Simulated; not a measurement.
# AlH₃ (singlet): B3LYP, r2SCANh over a scan of the distance Al1–H3, cc-pVDZ

Aim: run AlH₃ (singlet) with these functionals over a scan of the distance Al1–H3, and hold them against the top wave-function level at the same points.

The runs use an electronic-structure code, Gaussian basis; cc-pVDZ, all electrons in the functionals.

Plan: B3LYP, r2SCANh, at 1.280 Å; 1.437 Å; 1.586 Å; 1.725 Å; 1.891 Å; 2.185 Å; 2.544 Å; 2.889 Å; 3.548 Å; 4.234 Å; 5.462 Å.

21 further runs of the same task are left out: 9 for a known fault of the program, 9 that didn't finish, 3 set aside as unsound or not needed.

**1. What is computed**

The geometry derives from a PBE0/def2-TZVP stationary point (not a proven minimum). One bond is set to the value named and the two fragments are kept rigid.

4 atoms, charge 0, spin multiplicity 1.

Atoms are counted from 1 here; the program's logs count them from 0.

Bond lengths: Al1–H2 1.586 Å, Al1–H3 1.586 Å, Al1–H4 1.586 Å. Angles: H2–Al1–H3 120.0°, H2–Al1–H4 120.0°, H3–Al1–H4 120.0°.

No dispersion term is added. B3LYP takes the VWN-RPA correlation.

The geometry shown and the zero of energy belong to the point 1.586 Å. The yardstick, FCI, and other wave-function levels (R restricted, U unrestricted, valence and pair active spaces) come from earlier runs.

**2. B3LYP, 1.280 Å**

in.yaml reads:

```yaml
crystal:
  periodic: [false, false, false]
  atoms:
    - {symbol: Al, position_ang: [-0.005221, 0.008848, -0.000018]}
    - {symbol: H, position_ang: [1.580555, 0.023899, -0.000101]}
    - {symbol: H, position_ang: [-0.655713, 1.111235, -0.002270]}
    - {symbol: H, position_ang: [-0.785074, -1.371997, 0.002855]}
basis:
  gaussian: {orbitals: cc-pVDZ}
hamiltonian: {xc: {name: B3LYP}}
```

Command:

```
$ dft run in.yaml --threads 1 --pin off --events-out ev --progress --plain --max-ram 2393MiB
```

Output:

```text
Functional definition: B3LYP
  name "B3LYP"
  cite "Stephens, Devlin, Chabalowski & Frisch, J. Phys. Chem. 98, 11623 (1994) doi:10.1021/j100096a001"
  cite "Becke, Phys. Rev. A 38, 3098 (1988) doi:10.1103/PhysRevA.38.3098"
  cite "Lee, Yang & Parr, Phys. Rev. B 37, 785 (1988) doi:10.1103/PhysRevB.37.785"
  cite "Vosko, Wilk & Nusair, Can. J. Phys. 58, 1200 (1980) doi:10.1139/p80-159"
  parameter a0 = 0.2
  parameter ax = 0.72
  parameter ac = 0.81
  exchange = (1 - a0 - ax)*slater_x + ax*b88_x + a0*exact_x
  correlation = (1 - ac)*vwn_rpa_c + ac*lyp_c
308 factors; integrals over basis functions are off by at most 1.2e-3 eV
mean field evaluation 1: about -6643.9463 eV, gradient 1.2e1 eV
mean field evaluation 2: about -6644.4925 eV, gradient 3.2e0 eV
mean field evaluation 4: about -6644.5382 eV, gradient 1.0e-1 eV
mean field evaluation 8: about -6644.5382 eV, gradient 1.9e-4 eV
mean field -6644.53818074 eV, -244.1822743126 hartree, gradient 4.4e-5 eV, S^2 0.000000; 0 other end points of the search recorded, 0 dependent functions left out
reference -6644.53840071 eV, -244.1822823961 hartree; 8, 8 occupied and 25, 25 virtual orbitals, 308 factors
Total energy: -6644.53840071 eV, -244.1822823961 hartree
```

Run time: 0.36 s. Hardware: 1 thread of Arm Neoverse V2, shared host.

**3. B3LYP, 1.437 Å**

in.yaml reads:

```yaml
crystal:
  periodic: [false, false, false]
  atoms:
    - {symbol: Al, position_ang: [-0.002541, 0.004306, -0.000009]}
    - {symbol: H, position_ang: [1.583235, 0.019357, -0.000092]}
    - {symbol: H, position_ang: [-0.732820, 1.241907, -0.002537]}
    - {symbol: H, position_ang: [-0.782395, -1.376538, 0.002864]}
basis:
  gaussian: {orbitals: cc-pVDZ}
hamiltonian: {xc: {name: B3LYP}}
```

The command is unchanged.

Output, shortened:

```text
Functional definition: B3LYP
  name "B3LYP"
  cite "Stephens, Devlin, Chabalowski & Frisch, J. Phys. Chem. 98, 11623 (1994) doi:10.1021/j100096a001"
  cite "Becke, Phys. Rev. A 38, 3098 (1988) doi:10.1103/PhysRevA.38.3098"
  cite "Lee, Yang & Parr, Phys. Rev. B 37, 785 (1988) doi:10.1103/PhysRevB.37.785"
  cite "Vosko, Wilk & Nusair, Can. J. Phys. 58, 1200 (1980) doi:10.1139/p80-159"
[...]
308 factors; integrals over basis functions are off by at most 1.1e-3 eV
[...]
mean field -6645.30740445 eV, -244.2105427623 hartree, gradient 2.3e-5 eV, S^2 0.000000; 0 other end points of the search recorded, 0 dependent functions left out
reference -6645.30762554 eV, -244.2105508874 hartree; 8, 8 occupied and 25, 25 virtual orbitals, 308 factors
Total energy: -6645.30762554 eV, -244.2105508874 hartree
```

Wall time 0.36 s (1 thread of Arm Neoverse V2, shared host).

**4. B3LYP, 1.586 Å**

in.yaml reads:

```yaml
crystal:
  periodic: [false, false, false]
  atoms:
    - {symbol: Al, position_ang: [0.000000, 0.000000, 0.000000]}
    - {symbol: H, position_ang: [1.585776, 0.015051, -0.000083]}
    - {symbol: H, position_ang: [-0.805923, 1.365794, -0.002790]}
    - {symbol: H, position_ang: [-0.779853, -1.380845, 0.002873]}
basis:
  gaussian: {orbitals: cc-pVDZ}
hamiltonian: {xc: {name: B3LYP}}
```

The command is unchanged.

Output, shortened:

```text
Functional definition: B3LYP
  name "B3LYP"
  cite "Stephens, Devlin, Chabalowski & Frisch, J. Phys. Chem. 98, 11623 (1994) doi:10.1021/j100096a001"
  cite "Becke, Phys. Rev. A 38, 3098 (1988) doi:10.1103/PhysRevA.38.3098"
  cite "Lee, Yang & Parr, Phys. Rev. B 37, 785 (1988) doi:10.1103/PhysRevB.37.785"
  cite "Vosko, Wilk & Nusair, Can. J. Phys. 58, 1200 (1980) doi:10.1139/p80-159"
[...]
308 factors; integrals over basis functions are off by at most 1.0e-3 eV
[...]
mean field -6645.49321818 eV, -244.2173712910 hartree, gradient 2.6e-5 eV, S^2 0.000000; 0 other end points of the search recorded, 0 dependent functions left out
reference -6645.49343912 eV, -244.2173794104 hartree; 8, 8 occupied and 25, 25 virtual orbitals, 308 factors
Total energy: -6645.49343912 eV, -244.2173794104 hartree
```

Wall time 0.36 s (1 thread of Arm Neoverse V2, shared host).

**5. B3LYP, 1.725 Å**

in.yaml reads:

```yaml
crystal:
  periodic: [false, false, false]
  atoms:
    - {symbol: Al, position_ang: [0.002376, -0.004026, 0.000008]}
    - {symbol: H, position_ang: [1.588151, 0.011026, -0.000075]}
    - {symbol: H, position_ang: [-0.874265, 1.481611, -0.003027]}
    - {symbol: H, position_ang: [-0.777477, -1.384871, 0.002881]}
basis:
  gaussian: {orbitals: cc-pVDZ}
hamiltonian: {xc: {name: B3LYP}}
```

Same command.

Output, shortened:

```text
Functional definition: B3LYP
  name "B3LYP"
  cite "Stephens, Devlin, Chabalowski & Frisch, J. Phys. Chem. 98, 11623 (1994) doi:10.1021/j100096a001"
  cite "Becke, Phys. Rev. A 38, 3098 (1988) doi:10.1103/PhysRevA.38.3098"
  cite "Lee, Yang & Parr, Phys. Rev. B 37, 785 (1988) doi:10.1103/PhysRevB.37.785"
  cite "Vosko, Wilk & Nusair, Can. J. Phys. 58, 1200 (1980) doi:10.1139/p80-159"
[...]
308 factors; integrals over basis functions are off by at most 1.0e-3 eV
[...]
mean field -6645.39500475 eV, -244.2137620140 hartree, gradient 8.9e-5 eV, S^2 0.000000; 0 other end points of the search recorded, 0 dependent functions left out
reference -6645.39522544 eV, -244.2137701242 hartree; 8, 8 occupied and 25, 25 virtual orbitals, 308 factors
Total energy: -6645.39522544 eV, -244.2137701242 hartree
```

Run time: 0.33 s. Hardware: 1 thread of Arm Neoverse V2, shared host.

From 1.586 Å: +2.3 kcal/mol.

**6. B3LYP, 1.891 Å**

in.yaml reads:

```yaml
crystal:
  periodic: [false, false, false]
  atoms:
    - {symbol: Al, position_ang: [0.005209, -0.008828, 0.000018]}
    - {symbol: H, position_ang: [1.590985, 0.006223, -0.000065]}
    - {symbol: H, position_ang: [-0.955791, 1.619775, -0.003309]}
    - {symbol: H, position_ang: [-0.774643, -1.389673, 0.002891]}
basis:
  gaussian: {orbitals: cc-pVDZ}
hamiltonian: {xc: {name: B3LYP}}
```

The command is unchanged.

Output, shortened:

```text
Functional definition: B3LYP
  name "B3LYP"
  cite "Stephens, Devlin, Chabalowski & Frisch, J. Phys. Chem. 98, 11623 (1994) doi:10.1021/j100096a001"
  cite "Becke, Phys. Rev. A 38, 3098 (1988) doi:10.1103/PhysRevA.38.3098"
  cite "Lee, Yang & Parr, Phys. Rev. B 37, 785 (1988) doi:10.1103/PhysRevB.37.785"
  cite "Vosko, Wilk & Nusair, Can. J. Phys. 58, 1200 (1980) doi:10.1139/p80-159"
[...]
308 factors; integrals over basis functions are off by at most 1.4e-3 eV
[...]
mean field -6645.08815458 eV, -244.2024854782 hartree, gradient 7.4e-5 eV, S^2 0.000000; 0 other end points of the search recorded, 0 dependent functions left out
reference -6645.08837615 eV, -244.2024936207 hartree; 8, 8 occupied and 25, 25 virtual orbitals, 308 factors
Total energy: -6645.08837615 eV, -244.2024936207 hartree
```

Run time: 0.33 s. Hardware: 1 thread of Arm Neoverse V2, shared host.

From 1.586 Å: +9.3 kcal/mol.

**7. B3LYP, 2.185 Å**

in.yaml reads:

```yaml
crystal:
  periodic: [false, false, false]
  atoms:
    - {symbol: Al, position_ang: [0.010228, -0.017334, 0.000035]}
    - {symbol: H, position_ang: [1.596004, -0.002283, -0.000048]}
    - {symbol: H, position_ang: [-1.100182, 1.864473, -0.003809]}
    - {symbol: H, position_ang: [-0.769625, -1.398179, 0.002908]}
basis:
  gaussian: {orbitals: cc-pVDZ}
hamiltonian: {xc: {name: B3LYP}}
```

The command is unchanged.

Output, shortened:

```text
Functional definition: B3LYP
  name "B3LYP"
  cite "Stephens, Devlin, Chabalowski & Frisch, J. Phys. Chem. 98, 11623 (1994) doi:10.1021/j100096a001"
  cite "Becke, Phys. Rev. A 38, 3098 (1988) doi:10.1103/PhysRevA.38.3098"
  cite "Lee, Yang & Parr, Phys. Rev. B 37, 785 (1988) doi:10.1103/PhysRevB.37.785"
  cite "Vosko, Wilk & Nusair, Can. J. Phys. 58, 1200 (1980) doi:10.1139/p80-159"
[...]
308 factors; integrals over basis functions are off by at most 1.5e-3 eV
[...]
mean field -6644.33651482 eV, -244.1748632265 hartree, gradient 8.1e-6 eV, S^2 0.000000; 0 other end points of the search recorded, 0 dependent functions left out
reference -6644.33674023 eV, -244.1748715103 hartree; 8, 8 occupied and 25, 25 virtual orbitals, 308 factors
Total energy: -6644.33674023 eV, -244.1748715103 hartree
```

It took 0.36 s on 1 thread of Arm Neoverse V2, shared host.

From 1.586 Å: +26.7 kcal/mol.

**8. B3LYP, 2.544 Å**

in.yaml reads:

```yaml
crystal:
  periodic: [false, false, false]
  atoms:
    - {symbol: Al, position_ang: [0.016357, -0.027720, 0.000057]}
    - {symbol: H, position_ang: [1.602133, -0.012669, -0.000026]}
    - {symbol: H, position_ang: [-1.276496, 2.163272, -0.004419]}
    - {symbol: H, position_ang: [-0.763496, -1.408565, 0.002930]}
basis:
  gaussian: {orbitals: cc-pVDZ}
magnetization: {spin_polarized: true, initial_magnetization: 0}
hamiltonian: {xc: {name: B3LYP}}
```

The command is unchanged.

Output, shortened:

```text
Functional definition: B3LYP
  name "B3LYP"
  cite "Stephens, Devlin, Chabalowski & Frisch, J. Phys. Chem. 98, 11623 (1994) doi:10.1021/j100096a001"
  cite "Becke, Phys. Rev. A 38, 3098 (1988) doi:10.1103/PhysRevA.38.3098"
  cite "Lee, Yang & Parr, Phys. Rev. B 37, 785 (1988) doi:10.1103/PhysRevB.37.785"
  cite "Vosko, Wilk & Nusair, Can. J. Phys. 58, 1200 (1980) doi:10.1139/p80-159"
[...]
308 factors; integrals over basis functions are off by at most 1.1e-3 eV
[...]
mean field -6643.38768970 eV, -244.1399945464 hartree, gradient 1.7e-5 eV, S^2 0.000000; 1 other end points of the search recorded, 0 dependent functions left out
reference -6643.38791903 eV, -244.1400029742 hartree; 8, 8 occupied and 25, 25 virtual orbitals, 308 factors
Total energy: -6643.38791903 eV, -244.1400029742 hartree
```

It took 0.63 s on 1 thread of Arm Neoverse V2, shared host.

From the report: ⟨S²⟩ of the determinant 0.000 (pure singlet: 0.00).

From 1.586 Å: +48.6 kcal/mol.

**9. B3LYP, 2.889 Å**

in.yaml reads:

```yaml
crystal:
  periodic: [false, false, false]
  atoms:
    - {symbol: Al, position_ang: [0.022247, -0.037701, 0.000077]}
    - {symbol: H, position_ang: [1.608023, -0.022650, -0.000006]}
    - {symbol: H, position_ang: [-1.445935, 2.450418, -0.005006]}
    - {symbol: H, position_ang: [-0.757606, -1.418546, 0.002950]}
basis:
  gaussian: {orbitals: cc-pVDZ}
magnetization: {spin_polarized: true, initial_magnetization: 0}
hamiltonian: {xc: {name: B3LYP}}
```

The command is unchanged.

Output, shortened:

```text
Functional definition: B3LYP
  name "B3LYP"
  cite "Stephens, Devlin, Chabalowski & Frisch, J. Phys. Chem. 98, 11623 (1994) doi:10.1021/j100096a001"
  cite "Becke, Phys. Rev. A 38, 3098 (1988) doi:10.1103/PhysRevA.38.3098"
  cite "Lee, Yang & Parr, Phys. Rev. B 37, 785 (1988) doi:10.1103/PhysRevB.37.785"
  cite "Vosko, Wilk & Nusair, Can. J. Phys. 58, 1200 (1980) doi:10.1139/p80-159"
[...]
308 factors; integrals over basis functions are off by at most 1.1e-3 eV
[...]
mean field -6642.63198819 eV, -244.1122230284 hartree, gradient 2.0e-5 eV, S^2 0.254631; 3 other end points of the search recorded, 0 dependent functions left out
reference -6642.63222345 eV, -244.1122316740 hartree; 8, 8 occupied and 25, 25 virtual orbitals, 308 factors
Total energy: -6642.63222345 eV, -244.1122316740 hartree
```

Run time: 1 s. Hardware: 1 thread of Arm Neoverse V2, shared host.

From the report: ⟨S²⟩ of the determinant 0.255 (pure singlet: 0.00).

From 1.586 Å: +66.0 kcal/mol.

**10. B3LYP, 3.548 Å**

in.yaml reads:

```yaml
crystal:
  periodic: [false, false, false]
  atoms:
    - {symbol: Al, position_ang: [0.033497, -0.056767, 0.000116]}
    - {symbol: H, position_ang: [1.619273, -0.041715, 0.000033]}
    - {symbol: H, position_ang: [-1.769586, 2.998910, -0.006126]}
    - {symbol: H, position_ang: [-0.746356, -1.437612, 0.002989]}
basis:
  gaussian: {orbitals: cc-pVDZ}
magnetization: {spin_polarized: true, initial_magnetization: 0}
hamiltonian: {xc: {name: B3LYP}}
```

The command is unchanged.

Output, shortened:

```text
Functional definition: B3LYP
  name "B3LYP"
  cite "Stephens, Devlin, Chabalowski & Frisch, J. Phys. Chem. 98, 11623 (1994) doi:10.1021/j100096a001"
  cite "Becke, Phys. Rev. A 38, 3098 (1988) doi:10.1103/PhysRevA.38.3098"
  cite "Lee, Yang & Parr, Phys. Rev. B 37, 785 (1988) doi:10.1103/PhysRevB.37.785"
  cite "Vosko, Wilk & Nusair, Can. J. Phys. 58, 1200 (1980) doi:10.1139/p80-159"
[...]
309 factors; integrals over basis functions are off by at most 1.1e-3 eV
[...]
mean field -6642.00699479 eV, -244.0892549444 hartree, gradient 9.9e-6 eV, S^2 0.791481; 3 other end points of the search recorded, 0 dependent functions left out
reference -6642.00725006 eV, -244.0892643256 hartree; 8, 8 occupied and 25, 25 virtual orbitals, 309 factors
Total energy: -6642.00725006 eV, -244.0892643256 hartree
```

Run time: 1.4 s. Hardware: 1 thread of Arm Neoverse V2, shared host.

From the report: ⟨S²⟩ of the determinant 0.791 (pure singlet: 0.00). The determinant is far from a pure spin state, so its energy mixes those of several spin states (harmless only where they are near-degenerate, as at dissociation).

From 1.586 Å: +80.4 kcal/mol.

**11. B3LYP, 4.234 Å**

in.yaml reads:

```yaml
crystal:
  periodic: [false, false, false]
  atoms:
    - {symbol: Al, position_ang: [0.045208, -0.076613, 0.000157]}
    - {symbol: H, position_ang: [1.630984, -0.061562, 0.000074]}
    - {symbol: H, position_ang: [-2.106498, 3.569873, -0.007292]}
    - {symbol: H, position_ang: [-0.734645, -1.457458, 0.003030]}
basis:
  gaussian: {orbitals: cc-pVDZ}
magnetization: {spin_polarized: true, initial_magnetization: 0}
hamiltonian: {xc: {name: B3LYP}}
```

Same command.

Output, shortened:

```text
Functional definition: B3LYP
  name "B3LYP"
  cite "Stephens, Devlin, Chabalowski & Frisch, J. Phys. Chem. 98, 11623 (1994) doi:10.1021/j100096a001"
  cite "Becke, Phys. Rev. A 38, 3098 (1988) doi:10.1103/PhysRevA.38.3098"
  cite "Lee, Yang & Parr, Phys. Rev. B 37, 785 (1988) doi:10.1103/PhysRevB.37.785"
  cite "Vosko, Wilk & Nusair, Can. J. Phys. 58, 1200 (1980) doi:10.1139/p80-159"
[...]
310 factors; integrals over basis functions are off by at most 1.1e-3 eV
[...]
mean field -6641.83474526 eV, -244.0829248911 hartree, gradient 7.6e-5 eV, S^2 0.959546; 3 other end points of the search recorded, 0 dependent functions left out
reference -6641.83500935 eV, -244.0829345961 hartree; 8, 8 occupied and 25, 25 virtual orbitals, 310 factors
Total energy: -6641.83500935 eV, -244.0829345961 hartree
```

Wall time 1.3 s (1 thread of Arm Neoverse V2, shared host).

From the report: ⟨S²⟩ of the determinant 0.960 (pure singlet: 0.00). The determinant is far from a pure spin state, so its energy mixes those of several spin states (harmless only where they are near-degenerate, as at dissociation).

From 1.586 Å: +84.4 kcal/mol.

**12. B3LYP, 5.462 Å**

in.yaml reads:

```yaml
crystal:
  periodic: [false, false, false]
  atoms:
    - {symbol: Al, position_ang: [0.066171, -0.112140, 0.000229]}
    - {symbol: H, position_ang: [1.651947, -0.097089, 0.000146]}
    - {symbol: H, position_ang: [-2.709601, 4.591948, -0.009380]}
    - {symbol: H, position_ang: [-0.713682, -1.492985, 0.003102]}
basis:
  gaussian: {orbitals: cc-pVDZ}
magnetization: {spin_polarized: true, initial_magnetization: 0}
hamiltonian: {xc: {name: B3LYP}}
```

The command is unchanged.

Output, shortened:

```text
Functional definition: B3LYP
  name "B3LYP"
  cite "Stephens, Devlin, Chabalowski & Frisch, J. Phys. Chem. 98, 11623 (1994) doi:10.1021/j100096a001"
  cite "Becke, Phys. Rev. A 38, 3098 (1988) doi:10.1103/PhysRevA.38.3098"
  cite "Lee, Yang & Parr, Phys. Rev. B 37, 785 (1988) doi:10.1103/PhysRevB.37.785"
  cite "Vosko, Wilk & Nusair, Can. J. Phys. 58, 1200 (1980) doi:10.1139/p80-159"
[...]
309 factors; integrals over basis functions are off by at most 1.1e-3 eV
[...]
mean field -6641.78837949 eV, -244.0812209802 hartree, gradient 7.9e-5 eV, S^2 0.999939; 3 other end points of the search recorded, 0 dependent functions left out
reference -6641.78866637 eV, -244.0812315231 hartree; 8, 8 occupied and 25, 25 virtual orbitals, 309 factors
Total energy: -6641.78866637 eV, -244.0812315231 hartree
```

It took 1.2 s on 1 thread of Arm Neoverse V2, shared host.

From the report: ⟨S²⟩ of the determinant 1.000 (pure singlet: 0.00). The determinant is far from a pure spin state, so its energy mixes those of several spin states (harmless only where they are near-degenerate, as at dissociation).

From 1.586 Å: +85.4 kcal/mol.

**13. r2SCANh, 1.280 Å**

in.yaml reads:

```yaml
crystal:
  periodic: [false, false, false]
  atoms:
    - {symbol: Al, position_ang: [-0.005221, 0.008848, -0.000018]}
    - {symbol: H, position_ang: [1.580555, 0.023899, -0.000101]}
    - {symbol: H, position_ang: [-0.655713, 1.111235, -0.002270]}
    - {symbol: H, position_ang: [-0.785074, -1.371997, 0.002855]}
basis:
  gaussian: {orbitals: cc-pVDZ}
hamiltonian: {xc: {name: r2SCANh}}
```

The command is unchanged.

Output, shortened:

```text
Functional definition: r2SCANh
  name "r2SCANh"
  cite "Bursch, Neugebauer, Ehlert & Grimme, J. Chem. Phys. 156, 134105 (2022) doi:10.1063/5.0086040"
  cite "Furness, Kaplan, Ning, Perdew & Sun, J. Phys. Chem. Lett. 11, 8208 (2020) doi:10.1021/acs.jpclett.0c02405"
  cite "Furness, Kaplan, Ning, Perdew & Sun, J. Phys. Chem. Lett. 11, 9248 (2020) doi:10.1021/acs.jpclett.0c03077"
  parent r2scan
[...]
308 factors; integrals over basis functions are off by at most 1.2e-3 eV
[...]
mean field -6642.79791381 eV, -244.1183206825 hartree, gradient 3.3e-5 eV, S^2 0.000000; 0 other end points of the search recorded, 0 dependent functions left out
reference -6642.79792481 eV, -244.1183210868 hartree; 8, 8 occupied and 25, 25 virtual orbitals, 308 factors
Total energy: -6642.79792481 eV, -244.1183210868 hartree
```

Run time: 0.75 s. Hardware: 1 thread of Arm Neoverse V2, shared host.

**14. r2SCANh, 1.437 Å**

in.yaml reads:

```yaml
crystal:
  periodic: [false, false, false]
  atoms:
    - {symbol: Al, position_ang: [-0.002541, 0.004306, -0.000009]}
    - {symbol: H, position_ang: [1.583235, 0.019357, -0.000092]}
    - {symbol: H, position_ang: [-0.732820, 1.241907, -0.002537]}
    - {symbol: H, position_ang: [-0.782395, -1.376538, 0.002864]}
basis:
  gaussian: {orbitals: cc-pVDZ}
hamiltonian: {xc: {name: r2SCANh}}
```

Same command.

Output, shortened:

```text
Functional definition: r2SCANh
  name "r2SCANh"
  cite "Bursch, Neugebauer, Ehlert & Grimme, J. Chem. Phys. 156, 134105 (2022) doi:10.1063/5.0086040"
  cite "Furness, Kaplan, Ning, Perdew & Sun, J. Phys. Chem. Lett. 11, 8208 (2020) doi:10.1021/acs.jpclett.0c02405"
  cite "Furness, Kaplan, Ning, Perdew & Sun, J. Phys. Chem. Lett. 11, 9248 (2020) doi:10.1021/acs.jpclett.0c03077"
  parent r2scan
[...]
308 factors; integrals over basis functions are off by at most 1.1e-3 eV
[...]
mean field -6643.58184996 eV, -244.1471298047 hartree, gradient 2.1e-5 eV, S^2 0.000000; 0 other end points of the search recorded, 0 dependent functions left out
reference -6643.58186094 eV, -244.1471302081 hartree; 8, 8 occupied and 25, 25 virtual orbitals, 308 factors
Total energy: -6643.58186094 eV, -244.1471302081 hartree
```

It took 0.75 s on 1 thread of Arm Neoverse V2, shared host.

**15. r2SCANh, 1.586 Å**

in.yaml reads:

```yaml
crystal:
  periodic: [false, false, false]
  atoms:
    - {symbol: Al, position_ang: [0.000000, 0.000000, 0.000000]}
    - {symbol: H, position_ang: [1.585776, 0.015051, -0.000083]}
    - {symbol: H, position_ang: [-0.805923, 1.365794, -0.002790]}
    - {symbol: H, position_ang: [-0.779853, -1.380845, 0.002873]}
basis:
  gaussian: {orbitals: cc-pVDZ}
hamiltonian: {xc: {name: r2SCANh}}
```

Launched as before.

Output, shortened:

```text
Functional definition: r2SCANh
  name "r2SCANh"
  cite "Bursch, Neugebauer, Ehlert & Grimme, J. Chem. Phys. 156, 134105 (2022) doi:10.1063/5.0086040"
  cite "Furness, Kaplan, Ning, Perdew & Sun, J. Phys. Chem. Lett. 11, 8208 (2020) doi:10.1021/acs.jpclett.0c02405"
  cite "Furness, Kaplan, Ning, Perdew & Sun, J. Phys. Chem. Lett. 11, 9248 (2020) doi:10.1021/acs.jpclett.0c03077"
  parent r2scan
[...]
308 factors; integrals over basis functions are off by at most 1.0e-3 eV
[...]
mean field -6643.77170347 eV, -244.1541067923 hartree, gradient 2.9e-5 eV, S^2 0.000000; 0 other end points of the search recorded, 0 dependent functions left out
reference -6643.77171438 eV, -244.1541071932 hartree; 8, 8 occupied and 25, 25 virtual orbitals, 308 factors
Total energy: -6643.77171438 eV, -244.1541071932 hartree
```

Wall time 0.75 s (1 thread of Arm Neoverse V2, shared host).

(Continued in part 2 of 2.)
